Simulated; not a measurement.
# Enthalpy of formation of some carbides

Method: LDA (plane waves, PAW). References are measured values at room or unstated temperature, uncorrected, so that the deviations hold thermal and zero-point effects besides the level's error. The table is a random draw of 6 from 7 solids with such references.

Values in eV/atom.

| solid | reference | LDA | deviation (eV/atom) |
|---|---|---|---|
| rock-salt TaC | -0.747 | -0.689 | +0.058 |
| rock-salt TiC | -0.956 | -0.946 | +0.010 |
| Al4C3 (R-3m, No. 166) | -0.319† | -0.141 | +0.178 |
| hexagonal WC | -0.210† | -0.254 | -0.044 |
| rock-salt HfC | -1.171† | -1.018 | +0.153 |
| rock-salt ZrC | -1.019† | ? | ? |

Problem. Estimate the withheld LDA value.

Solution. The deviations of the other rows run from -0.044 eV/atom to +0.178 eV/atom, with a median of +0.058 eV/atom; carried to the reference -1.019 it gives -0.961 eV/atom. The run gives -0.937 eV/atom (+0.082 eV/atom); the row was picked among those where that median comes within half of the row's own deviation. Over these 6 solids the mean deviation is +0.073 eV/atom, the mean absolute deviation 0.087 eV/atom (median 0.070 eV/atom), and the worst case Al4C3 (R-3m, No. 166) at +0.178 eV/atom (its reference is marked and can be at fault); the value is too high in 5 of 6 cases. Over all 7 the mean deviation is +0.077 eV/atom and the mean absolute deviation 0.090 eV/atom (median 0.082 eV/atom).

Spin–orbit coupling is left out, also for the solids with elements from indium on (rock-salt TaC, hexagonal WC, rock-salt HfC); its size isn't shown.

† marks references with one source in our tables, § those from which another value on file, of any temperature, differs by over 15 %.

Differences are worked out from the printed values.

The solid named is at each level's own relaxed cell; a reference phase can be a single point on another level's cell. The program's density-functional and Hartree–Fock values are scalar-relativistic unless marked +SOC, with PAW data made under PBE.

Run without spin polarisation: rock-salt TaC, Al4C3, hexagonal WC.

Not in this set, of the carbides with a reference value in our tables and a result at some level: 13 for a reference of another kind, counted apart; 1 for sources at odds; 1 for a magnetic order that the level lost (LDA); 1 for no value at LDA (not run, a failed fit, an unstable or unbound cell, or a value held back for tests). These can be a level's worst cases. At least 3 more with a reference value are held back for tests. Layered and molecular crystals are counted apart.

References as tabulated in Wang et al. (2021), doi:10.1038/s41598-021-94550-5.
